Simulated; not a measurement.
# Computed properties of Li₂Se

Li2Se:
```yaml
crystal:
  lattice:
    - [0.00000, 2.97239, 2.97239]
    - [2.97239, 0.00000, 2.97239]
    - [2.97239, 2.97239, 0.00000]
  atoms:
    - { symbol: Li, position: [0.25000, 0.25000, 0.25000] }
    - { symbol: Li, position: [0.75000, 0.75000, 0.75000] }
    - { symbol: Se, position: [0.00000, 0.00000, 0.00000] }
```

Space group Fm-3m (No. 225), anti-fluorite; conventional cell a = b = c = 5.9448 Å, α = β = γ = 90.00°.

Method: PBEsol (plane waves, PAW). Structure relaxed to zero pressure with the same functional. Other levels are named where they apply.

### Cell and energy

* **Volume per atom**: 17.51 Å³
* **Density**: 2.94 g/cm³
* **Formation energy from the elements (no fitted shifts)**: -1.26 eV/atom

### Electronic structure

Band gap: 2.82 eV (indirect)
Valence-band maximum: at Γ
Conduction-band minimum: at X (3 equivalent valleys)
Smallest direct gap on the standard path: 3.36 eV
Electron effective mass: 0.31, 0.31, 0.61 mₑ (principal values)
Electron effective mass with spin–orbit coupling: 0.31, 0.31, 0.61 mₑ (principal values)
Hole effective mass, band 1 of 3 at the edge: 0.78 along [100], 6.0 along [110], 1.9 along [111] (mₑ)
Hole effective mass, band 2 of 3 at the edge: 0.78 along [100], 0.78 along [110], 1.9 along [111] (mₑ)
Hole effective mass, band 3 of 3 at the edge: 0.35 along [100], 0.25 along [110], 0.23 along [111] (mₑ)
Hole effective mass with spin–orbit coupling, band 1 of 2 at the edge: 0.76 along [100], 1.4 along [110], 1.8 along [111] (mₑ)
Hole effective mass with spin–orbit coupling, band 2 of 2 at the edge: 0.41 along [100], 0.33 along [110], 0.31 along [111] (mₑ)
HSE06 gap on the PBEsol cell: 3.80 eV
Gap with spin–orbit coupling: 2.69 eV

### Mechanics

- Bulk modulus (Birch–Murnaghan fit) = 35.1 GPa
- Pressure derivative B′ = 3.9

Measured values beside these (the calculation is for a static lattice, so differences also hold thermal and zero-point effects unless the basis says static lattice):

```tsv
quantity	measured	PBEsol	basis and source
a (Å)	6.002	5.945	temperature not stated; as given in Syrotyuk, Shved, Condensed Matter Physics (2015), arXiv:1510.06546
ΔH_f (eV/atom)	-1.45	-1.26	room temperature; 298 K; as given in Yubo Zhang, Daniil A. Kitchaev, Julia Yang et al., npj Computational Materials (2018), doi:10.1038/s41524-018-0065-z
```

The PBEsol relaxation kept the symmetry of its start. The references are the lowest solids computed at this level, not always the standard phases. Scalar-relativistic: spin–orbit coupling is off unless named, which matters more the heavier the elements.

Potentials: the later of the program's two PAW sets.
